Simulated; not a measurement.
# P₃ (quartet): correlated methods under varied settings at a displaced geometry (v2)

Aim: run P₃ (quartet) at one geometry under a spread of methods and options, and see what each costs and gives.

Program: an electronic-structure code, Gaussian basis. Level of theory: the settings change from run to run. These are calculated values, not measurements.

24 further runs of the same task are left out: 9 that didn't finish, 15 set aside as unsound or not needed. Runs told in other sessions of the task aren't counted.

**1. The system**

The geometry is a PBE0/def2-TZVP stationary point (not a proven minimum) with its atoms shifted at random (size 0.100 Å).

3 atoms, charge 0, spin multiplicity 4.

Atoms are counted from 1 here; the program's logs count them from 0.

Bond lengths: P1–P2 2.058 Å, P2–P3 2.083 Å. Angles: P1–P2–P3 106.5°.

**2. BCCD on ROHF/cc-pVDZ**

in.yaml reads:

```yaml
crystal:
  periodic: [false, false, false]
  atoms:
    - {symbol: P, position_ang: [0.084376, -0.399090, 1.654702]}
    - {symbol: P, position_ang: [-0.080498, 0.822230, 0.006591]}
    - {symbol: P, position_ang: [-0.003878, -0.423140, -1.661293]}
basis:
  gaussian: {orbitals: cc-pVDZ}
magnetization: {spin_polarized: false, initial_magnetization: 3}
correlation: {method: bccd, electrons: outside_noble_gas}
output: {forces: true}
```

Command:

```sh
$ dft run in.yaml --threads 1 --pin off --events-out ev --progress --plain --max-ram 2393MiB
```

Output, cut to the lines that bear on the results:

```text
Functional definition: HF
  name "HF"
  cite "Fock, Z. Phys. 61, 126 (1930) doi:10.1007/BF01340294"
  parent pbe
[...]
578 factors; integrals over basis functions are off by at most 1.1e-3 eV
[...]
mean field -27814.30319039 eV, -1022.1567890349 hartree, gradient 2.3e-6 eV, S^2 3.750000; 15 other end points of the search recorded, 0 dependent functions left out
[...]
determinant -27814.30319039 eV, -1022.1567890349 hartree, with singles and doubles -27823.69403931 eV, -1022.5018963675 hartree
determinant -27814.22835315 eV, -1022.1540388172 hartree, with singles and doubles -27823.69124369 eV, -1022.5017936304 hartree
determinant -27814.20730039 eV, -1022.1532651425 hartree, with singles and doubles -27823.70494363 eV, -1022.5022970940 hartree
determinant -27812.37647264 eV, -1022.0859834637 hartree, with singles and doubles -27821.55360413 eV, -1022.4232368254 hartree
determinant -27811.88399489 eV, -1022.0678852403 hartree, with singles and doubles -27820.54403504 eV, -1022.3861358456 hartree
determinant -27811.75395244 eV, -1022.0631062682 hartree, with singles and doubles -27821.41713602 eV, -1022.4182217149 hartree
determinant -27811.66502566 eV, -1022.0598382694 hartree, with singles and doubles -27821.37724674 eV, -1022.4167558107 hartree
determinant -27811.54494445 eV, -1022.0554253662 hartree, with singles and doubles -27820.79349624 eV, -1022.3953033756 hartree
determinant -27811.36915433 eV, -1022.0489651985 hartree, with singles and doubles -27820.51366904 eV, -1022.3850199159 hartree
determinant -27810.97196933 eV, -1022.0343689189 hartree, with singles and doubles -27820.83321999 eV, -1022.3967631967 hartree
determinant -27810.94416926 eV, -1022.0333472854 hartree, with singles and doubles -27820.94728129 eV, -1022.4009548721 hartree
determinant -27814.30319039 eV, -1022.1567890349 hartree, with singles and doubles -27823.70167839 eV, -1022.5021770986 hartree
determinant -27814.22835315 eV, -1022.1540388172 hartree, with singles and doubles -27823.69817117 eV, -1022.5020482107 hartree
determinant -27814.20730039 eV, -1022.1532651425 hartree, with singles and doubles -27823.70542236 eV, -1022.5023146870 hartree
15 core orbitals not correlated: weight in the atoms' cores, before any rotation towards them, 1.000 or more for the frozen orbitals, at most 0.000 for the correlated occupied ones
reference -27814.20730039 eV, -1022.1532651425 hartree; 9, 6 occupied and 30, 33 virtual orbitals, 578 factors
second order -8.18777854 eV of doubles, -0.30821883 eV of singles
cycle   1  -9.50670079 eV  change   -8.6e-3 eV  update   1.9e-2
[...]
cycle  16  -9.50791197 eV  change   -2.9e-7 eV  update   1.6e-6
[...]
Total energy: -27823.71521236 eV, -1022.5026744626 hartree
Atom 0 at     0.084376    -0.399090     1.654702 Å, force     0.067815    -0.487123     0.732546 eV/Å
Atom 1 at    -0.080498     0.822230     0.006591 Å, force    -0.088338     0.853458    -0.168180 eV/Å
Atom 2 at    -0.003878    -0.423140    -1.661293 Å, force     0.020523    -0.366335    -0.564366 eV/Å
Dipole moment:     0.004230    -0.044564    -0.005208 e Å
```

Run time: 19 s. Hardware: 1 thread of Arm Neoverse V1, shared host.

From the report: correlation -9.5079 eV; largest double amplitude 0.10.

**3. BCCD on ROHF/cc-pVDZ**

in.yaml, as its differences from that of step 2:

```diff
@@ -9,3 +9,2 @@
 magnetization: {spin_polarized: false, initial_magnetization: 3}
-correlation: {method: bccd, electrons: outside_noble_gas}
-output: {forces: true}
+correlation: {method: bccd, electrons: valence}
```

The command is unchanged.

Output, cut to the lines that bear on the results:

```text
Functional definition: HF
  name "HF"
  cite "Fock, Z. Phys. 61, 126 (1930) doi:10.1007/BF01340294"
  parent pbe
[...]
578 factors; integrals over basis functions are off by at most 1.1e-3 eV
[...]
mean field -27814.30319039 eV, -1022.1567890349 hartree, gradient 2.3e-6 eV, S^2 3.750000; 15 other end points of the search recorded, 0 dependent functions left out
[...]
determinant -27814.30319039 eV, -1022.1567890349 hartree, with singles and doubles -27823.69403931 eV, -1022.5018963675 hartree
determinant -27814.22835315 eV, -1022.1540388172 hartree, with singles and doubles -27823.69124369 eV, -1022.5017936304 hartree
determinant -27814.20730039 eV, -1022.1532651425 hartree, with singles and doubles -27823.70494363 eV, -1022.5022970940 hartree
determinant -27812.37647264 eV, -1022.0859834637 hartree, with singles and doubles -27821.55360413 eV, -1022.4232368254 hartree
[...]
determinant -27810.94416926 eV, -1022.0333472854 hartree, with singles and doubles -27820.94728129 eV, -1022.4009548721 hartree
determinant -27814.30319039 eV, -1022.1567890349 hartree, with singles and doubles -27823.70167839 eV, -1022.5021770986 hartree
determinant -27814.22835315 eV, -1022.1540388172 hartree, with singles and doubles -27823.69817117 eV, -1022.5020482107 hartree
determinant -27814.20730039 eV, -1022.1532651425 hartree, with singles and doubles -27823.70542236 eV, -1022.5023146870 hartree
15 core orbitals not correlated: weight in the atoms' cores, before any rotation towards them, 1.000 or more for the frozen orbitals, at most 0.000 for the correlated occupied ones
reference -27814.20730039 eV, -1022.1532651425 hartree; 9, 6 occupied and 30, 33 virtual orbitals, 578 factors
second order -8.18777854 eV of doubles, -0.30821883 eV of singles
cycle   1  -9.50670077 eV  change   -8.6e-3 eV  update   1.9e-2
[...]
cycle  13  -9.50791712 eV  change   -5.1e-6 eV  update   1.3e-5
Total energy: -27823.71521751 eV, -1022.5026746521 hartree
```

It took 16 s on 1 thread of Arm Neoverse V1, shared host.

From the report: correlation -9.5079 eV; largest double amplitude 0.10.

**4. CASSCF(13,8)/cc-pVDZ**

in.yaml, as its differences from that of step 3:

```diff
@@ -9,2 +9,2 @@
 magnetization: {spin_polarized: false, initial_magnetization: 3}
-correlation: {method: bccd, electrons: valence}
+correlation: {active_space: {window: {electrons: 13, orbitals: 8}}}
```

Launched as before.

Output:

```text
Functional definition: HF
  name "HF"
  cite "Fock, Z. Phys. 61, 126 (1930) doi:10.1007/BF01340294"
  parent pbe
  exchange = exact_x
  correlation = 0
578 factors; integrals over basis functions are off by at most 1.1e-3 eV
mean field evaluation 1: about -27812.8442 eV, gradient 7.1e0 eV
mean field evaluation 2: about -27813.2070 eV, gradient 8.2e0 eV
mean field evaluation 4: about -27814.1077 eV, gradient 2.0e0 eV
mean field evaluation 8: about -27814.2242 eV, gradient 4.9e-1 eV
mean field evaluation 16: about -27814.2999 eV, gradient 2.1e-1 eV
mean field evaluation 32: about -27814.2281 eV, gradient 3.5e-2 eV
mean field -27814.30319039 eV, -1022.1567890349 hartree, gradient 2.3e-6 eV, S^2 3.750000; 4 other end points of the search recorded, 0 dependent functions left out
reference -27814.30319039 eV, -1022.1567890349 hartree; 24, 21 occupied and 30, 33 virtual orbitals, 578 factors
state -27814.38060355 eV, -1022.1596339163 hartree
Total energy: -27814.38060355 eV, -1022.1596339163 hartree
```

It took 6.5 s on 1 thread of Arm Neoverse V1, shared host.

From the report: 56 determinants; active occupations 2.00, 2.00, 2.00, 1.99, 1.99, 1.01, 1.01, 1.00.

**5. CASSCF(7,7)/cc-pVDZ**

in.yaml, as its differences from that of step 4:

```diff
@@ -9,2 +9,4 @@
 magnetization: {spin_polarized: false, initial_magnetization: 3}
-correlation: {active_space: {window: {electrons: 13, orbitals: 8}}}
+correlation: {active_space: {window: {electrons: 7, orbitals: 7}}}
+scf: {lower_state_search: full}
+output: {forces: true}
```

Same command.

Output, cut to the lines that bear on the results:

```text
Functional definition: HF
  name "HF"
  cite "Fock, Z. Phys. 61, 126 (1930) doi:10.1007/BF01340294"
  parent pbe
[...]
578 factors; integrals over basis functions are off by at most 1.1e-3 eV
[...]
mean field -27814.30319039 eV, -1022.1567890349 hartree, gradient 2.3e-6 eV, S^2 3.750000; 12 other end points of the search recorded, 0 dependent functions left out
reference -27814.30319039 eV, -1022.1567890349 hartree; 24, 21 occupied and 30, 33 virtual orbitals, 578 factors
state -27815.83323645 eV, -1022.2130171904 hartree
the orbitals are reached from a further start. From the first start the search ends at -27815.82392323 eV, -1022.2126749361 hartree
[...]
Total energy: -27815.83323645 eV, -1022.2130171904 hartree
Atom 0 at     0.084376    -0.399090     1.654702 Å, force     0.084049    -0.610970     0.881929 eV/Å
Atom 1 at    -0.080498     0.822230     0.006591 Å, force    -0.125790     1.314455     0.116573 eV/Å
Atom 2 at    -0.003878    -0.423140    -1.661293 Å, force     0.041741    -0.703486    -0.998502 eV/Å
Dipole moment:     0.005144    -0.054989    -0.009221 e Å
```

Run time: 9 s. Hardware: 1 thread of Arm Neoverse V1, shared host.

From the report: 441 determinants; active occupations 1.97, 1.86, 1.00, 1.00, 1.00, 0.14, 0.03.

**6. CCSD on ROHF/cc-pVDZ**

in.yaml, as its differences from that of step 5:

```diff
@@ -9,4 +9,3 @@
 magnetization: {spin_polarized: false, initial_magnetization: 3}
-correlation: {active_space: {window: {electrons: 7, orbitals: 7}}}
-scf: {lower_state_search: full}
-output: {forces: true}
+correlation: {method: ccsd, electrons: valence}
+scf: {lower_state_search: off}
```

Same command.

Output, cut to the lines that bear on the results:

```text
Functional definition: HF
  name "HF"
  cite "Fock, Z. Phys. 61, 126 (1930) doi:10.1007/BF01340294"
  parent pbe
[...]
578 factors; integrals over basis functions are off by at most 1.1e-3 eV
[...]
mean field -27814.30319039 eV, -1022.1567890349 hartree, gradient 2.3e-6 eV, S^2 3.750000; 0 other end points of the search recorded, 0 dependent functions left out
15 core orbitals not correlated: weight in the atoms' cores, before any rotation towards them, 1.000 or more for the frozen orbitals, at most 0.000 for the correlated occupied ones
reference -27814.30319039 eV, -1022.1567890349 hartree; 9, 6 occupied and 30, 33 virtual orbitals, 578 factors
second order -8.02235387 eV of doubles, -0.21912399 eV of singles
cycle   1  -8.79733674 eV  change   -5.5e-1 eV  update   1.2e-1
[...]
cycle  15  -9.39849241 eV  change    9.5e-7 eV  update   5.9e-6
Total energy: -27823.70168280 eV, -1022.5021772606 hartree
Checks for a lower state left out: stability, starts, cluster_reference, orbital_swaps, neighbouring_geometries, increment
```

Run time: 1.6 s. Hardware: 1 thread of Arm Neoverse V1, shared host.

From the report: correlation -9.3985 eV; T1 0.063; largest double amplitude 0.12.

**7. NEVPT2(13,9)/6-31G**

in.yaml, as its differences from that of step 6:

```diff
@@ -7,5 +7,5 @@
 basis:
-  gaussian: {orbitals: cc-pVDZ}
+  gaussian: {orbitals: 6-31G}
 magnetization: {spin_polarized: false, initial_magnetization: 3}
-correlation: {method: ccsd, electrons: valence}
-scf: {lower_state_search: off}
+correlation: {method: sc_nevpt2, electrons: outside_noble_gas, active_space: {window: {electrons: 13, orbitals: 9}}}
+output: {forces: true}
```

Same command.

Output, cut to the lines that bear on the results:

```text
Functional definition: HF
  name "HF"
  cite "Fock, Z. Phys. 61, 126 (1930) doi:10.1007/BF01340294"
  parent pbe
[...]
420 factors; integrals over basis functions are off by at most 1.4e-4 eV
[...]
mean field -27810.26391705 eV, -1022.0083484777 hartree, gradient 1.6e-6 eV, S^2 3.750000; 4 other end points of the search recorded, 0 dependent functions left out
reference -27810.26391705 eV, -1022.0083484777 hartree; 24, 21 occupied and 15, 18 virtual orbitals, 420 factors
state -27811.68729580 eV, -1022.0606566819 hartree
state -27811.68729580 eV, -1022.0606566819 hartree; corrected -27814.28959137 eV, -1022.1562892804 hartree
[...]
Total energy: -27814.28959137 eV, -1022.1562892804 hartree
Atom 0 at     0.084376    -0.399090     1.654702 Å, force     0.204999    -1.392057     2.503409 eV/Å
Atom 1 at    -0.080498     0.822230     0.006591 Å, force    -0.261438     2.581600    -0.297463 eV/Å
Atom 2 at    -0.003878    -0.423140    -1.661293 Å, force     0.056439    -1.189543    -2.205946 eV/Å
Dipole moment:     0.007793    -0.081799    -0.008542 e Å
```

Run time: 7 s. Hardware: 1 thread of Arm Neoverse V1, shared host.

From the report: 576 determinants; active occupations 2.00, 1.99, 1.99, 1.98, 1.85, 1.01, 1.01, 0.99, 0.17.

**8. BCCD on UHF/cc-pVDZ**

in.yaml reads:

```yaml
crystal:
  periodic: [false, false, false]
  atoms:
    - {symbol: P, position_ang: [0.084376, -0.399090, 1.654702]}
    - {symbol: P, position_ang: [-0.080498, 0.822230, 0.006591]}
    - {symbol: P, position_ang: [-0.003878, -0.423140, -1.661293]}
basis:
  gaussian: {orbitals: cc-pVDZ}
magnetization: {spin_polarized: true, initial_magnetization: 3}
correlation: {method: bccd, electrons: valence}
output: {forces: true}
```

The command is unchanged.

Output, cut to the lines that bear on the results:

```text
Functional definition: HF
  name "HF"
  cite "Fock, Z. Phys. 61, 126 (1930) doi:10.1007/BF01340294"
  parent pbe
[...]
578 factors; integrals over basis functions are off by at most 1.1e-3 eV
[...]
mean field -27815.31630072 eV, -1022.1940201530 hartree, gradient 7.4e-6 eV, S^2 4.208411; 10 other end points of the search recorded, 0 dependent functions left out
determinant -27815.31630072 eV, -1022.1940201530 hartree, with singles and doubles -27823.75063101 eV, -1022.5039760742 hartree
determinant -27812.91540301 eV, -1022.1057887896 hartree, with singles and doubles -27821.55162605 eV, -1022.4231641322 hartree
determinant -27812.84483977 eV, -1022.1031956382 hartree, with singles and doubles -27821.47462177 eV, -1022.4203342773 hartree
determinant -27812.65913067 eV, -1022.0963709547 hartree, with singles and doubles -27821.51305684 eV, -1022.4217467400 hartree
[...]
determinant -27812.06052418 eV, -1022.0743725720 hartree, with singles and doubles -27820.51293016 eV, -1022.3849927625 hartree
15 core orbitals not correlated: weight in the atoms' cores, before any rotation towards them, 1.000 or more for the frozen orbitals, at most 0.000 for the correlated occupied ones
reference -27815.31630072 eV, -1022.1940201530 hartree; 9, 6 occupied and 30, 33 virtual orbitals, 578 factors
second order -7.03306785 eV of doubles, -0.00000000 eV of singles
cycle   1  -8.40307817 eV  change    3.1e-2 eV  update   2.6e-2
[...]
cycle  17  -8.39913969 eV  change    5.4e-7 eV  update   6.7e-7
[...]
Total energy: -27823.71544042 eV, -1022.5026828436 hartree
Atom 0 at     0.084376    -0.399090     1.654702 Å, force     0.067795    -0.486986     0.732326 eV/Å
Atom 1 at    -0.080498     0.822230     0.006591 Å, force    -0.088332     0.853528    -0.167717 eV/Å
Atom 2 at    -0.003878    -0.423140    -1.661293 Å, force     0.020537    -0.366542    -0.564609 eV/Å
Dipole moment:     0.004231    -0.044567    -0.005208 e Å
```

Wall time 26 s (1 thread of Arm Neoverse V1, shared host).

From the report: ⟨S²⟩ of the determinant 4.208 (pure quartet: 3.75); correlation -8.3991 eV; largest double amplitude 0.10.

**9. CCSD on ROHF/cc-pVDZ**

in.yaml, as its differences from that of step 8:

```diff
@@ -8,4 +8,4 @@
   gaussian: {orbitals: cc-pVDZ}
-magnetization: {spin_polarized: true, initial_magnetization: 3}
-correlation: {method: bccd, electrons: valence}
+magnetization: {spin_polarized: false, initial_magnetization: 3}
+correlation: {method: ccsd, electrons: outside_noble_gas, diis_vectors: 12}
 output: {forces: true}
```

Launched as before.

Output, cut to the lines that bear on the results:

```text
Functional definition: HF
  name "HF"
  cite "Fock, Z. Phys. 61, 126 (1930) doi:10.1007/BF01340294"
  parent pbe
[...]
578 factors; integrals over basis functions are off by at most 1.1e-3 eV
[...]
mean field -27814.30319039 eV, -1022.1567890349 hartree, gradient 2.3e-6 eV, S^2 3.750000; 15 other end points of the search recorded, 0 dependent functions left out
[...]
determinant -27814.30319039 eV, -1022.1567890349 hartree, with singles and doubles -27823.69403931 eV, -1022.5018963675 hartree
determinant -27814.22835315 eV, -1022.1540388172 hartree, with singles and doubles -27823.69124369 eV, -1022.5017936304 hartree
determinant -27814.20730039 eV, -1022.1532651425 hartree, with singles and doubles -27823.70494363 eV, -1022.5022970940 hartree
determinant -27812.37647264 eV, -1022.0859834637 hartree, with singles and doubles -27821.55360413 eV, -1022.4232368254 hartree
[...]
determinant -27814.20730039 eV, -1022.1532651425 hartree, with singles and doubles -27823.70542236 eV, -1022.5023146870 hartree
15 core orbitals not correlated: weight in the atoms' cores, before any rotation towards them, 1.000 or more for the frozen orbitals, at most 0.000 for the correlated occupied ones
reference -27814.20730039 eV, -1022.1532651425 hartree; 9, 6 occupied and 30, 33 virtual orbitals, 578 factors
second order -8.18777854 eV of doubles, -0.30821883 eV of singles
cycle   1  -9.49812137 eV  change    6.1e-7 eV  update   2.8e-6
cycle   2  -9.49812096 eV  change    4.1e-7 eV  update   1.6e-6
[...]
Total energy: -27823.70542135 eV, -1022.5023146496 hartree
Atom 0 at     0.084376    -0.399090     1.654702 Å, force     0.070023    -0.502793     0.757082 eV/Å
Atom 1 at    -0.080498     0.822230     0.006591 Å, force    -0.086443     0.803911    -0.276738 eV/Å
Atom 2 at    -0.003878    -0.423140    -1.661293 Å, force     0.016420    -0.301117    -0.480344 eV/Å
Dipole moment:     0.004105    -0.043033    -0.004307 e Å
```

It took 20 s on 1 thread of Arm Neoverse V1, shared host.

From the report: correlation -9.4981 eV; T1 0.051; largest double amplitude 0.11.

**10. BCCD on UHF/cc-pVDZ**

in.yaml reads:

```yaml
crystal:
  periodic: [false, false, false]
  atoms:
    - {symbol: P, position_ang: [0.084376, -0.399090, 1.654702]}
    - {symbol: P, position_ang: [-0.080498, 0.822230, 0.006591]}
    - {symbol: P, position_ang: [-0.003878, -0.423140, -1.661293]}
basis:
  gaussian: {orbitals: cc-pVDZ}
magnetization: {spin_polarized: true, initial_magnetization: 3}
hamiltonian: {pseudopotentials: {relativity: none}}
correlation: {method: bccd, electrons: outside_noble_gas}
accuracy: high
```

The command is unchanged.

Output, cut to the lines that bear on the results:

```text
Functional definition: HF
  name "HF"
  cite "Fock, Z. Phys. 61, 126 (1930) doi:10.1007/BF01340294"
  parent pbe
[...]
1123 factors; integrals over basis functions are off by at most 3.1e-9 eV
[...]
mean field -27815.31642020 eV, -1022.1940245436 hartree, gradient 3.8e-8 eV, S^2 4.208409; 10 other end points of the search recorded, 0 dependent functions left out
determinant -27815.31642020 eV, -1022.1940245436 hartree, with singles and doubles -27823.75075357 eV, -1022.5039805781 hartree
determinant -27812.91555552 eV, -1022.1057943942 hartree, with singles and doubles -27821.55178091 eV, -1022.4231698234 hartree
determinant -27812.84499164 eV, -1022.1032012195 hartree, with singles and doubles -27821.47477454 eV, -1022.4203398916 hartree
determinant -27812.65928067 eV, -1022.0963764670 hartree, with singles and doubles -27821.51321017 eV, -1022.4217523747 hartree
determinant -27812.57610607 eV, -1022.0933198567 hartree, with singles and doubles -27821.44556557 eV, -1022.4192664816 hartree
determinant -27812.11107313 eV, -1022.0762302115 hartree, with singles and doubles -27820.54829637 eV, -1022.3862924466 hartree
determinant -27812.06065974 eV, -1022.0743775536 hartree, with singles and doubles -27820.51308440 eV, -1022.3849984305 hartree
15 core orbitals not correlated: weight in the atoms' cores, before any rotation towards them, 1.000 or more for the frozen orbitals, at most 0.000 for the correlated occupied ones
reference -27815.31642020 eV, -1022.1940245436 hartree; 9, 6 occupied and 30, 33 virtual orbitals, 1123 factors
second order -7.03307926 eV of doubles, -0.00000000 eV of singles
cycle   1  -8.40308055 eV  change    3.1e-2 eV  update   2.6e-2
[...]
cycle  29  -8.39914180 eV  change  -5.2e-10 eV  update   1.6e-9
Total energy: -27823.71556199 eV, -1022.5026873114 hartree
```

It took 41 s on 1 thread of Arm Neoverse V1, shared host.

From the report: ⟨S²⟩ of the determinant 4.208 (pure quartet: 3.75); correlation -8.3991 eV; largest double amplitude 0.10.

**11. All runs side by side**


```tsv
level	correlated	functions	energy (eV)	from RCCSDT(Q) (meV)	time
BCCD on ROHF/cc-pVDZ	outside noble gas	54	-27823.7152	555.6	19 s
BCCD on ROHF/cc-pVDZ	valence	54	-27823.7152	555.5	16 s
CASSCF(13,8)/cc-pVDZ		54	-27814.3806	9890.2	6.5 s
CASSCF(7,7)/cc-pVDZ		54	-27815.8332	8437.5	9 s
CCSD on ROHF/cc-pVDZ	valence	54	-27823.7017	569.1	1.6 s
NEVPT2(13,9)/6-31G	outside noble gas	39	-27814.2896		7 s
BCCD on UHF/cc-pVDZ	valence	54	-27823.7154	555.3	26 s
CCSD on ROHF/cc-pVDZ	outside noble gas	54	-27823.7054	565.3	20 s
BCCD on UHF/cc-pVDZ	outside noble gas	54	-27823.7156		41 s
```

**12. Outcome**

```
quantity                        value
    runs                            9
quickest  CCSD on ROHF/cc-pVDZ, 1.6 s
 slowest    BCCD on UHF/cc-pVDZ, 41 s
```

**Reading.** Total energies in different bases, with other cores or another treatment of relativity can't be set against each other. BCCD on UHF/cc-pVDZ took 25 times as long as CCSD on ROHF/cc-pVDZ; the jobs differ in more than the method. Among the correlated runs with a miss given, it spans +555 to +569 meV. Hartree-Fock, CASSCF and CASCI lack dynamic correlation by design.
